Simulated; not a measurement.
Mo (bcc (W type), Im-3m) is relaxed with PBEsol in a plane-wave PAW code. What lattice parameters of the conventional cell result?

a = 3.129 Å.

Measured, for comparison: a (Å) 3.141 [static lattice; 0 K; as given in Daniel Mejia-Rodriguez, S. B. Trickey, Physical review. B. (2018), arXiv:1807.09216] against 3.129. The calculation is for a static lattice.

Symmetry was held in the PBEsol relaxation. No spin polarisation was allowed.

Potentials: the earlier of the program's two PAW sets. The files were generated under PBE; for other functionals the program regenerates the frozen cores, and for LDA and PBEsol the local potential too.
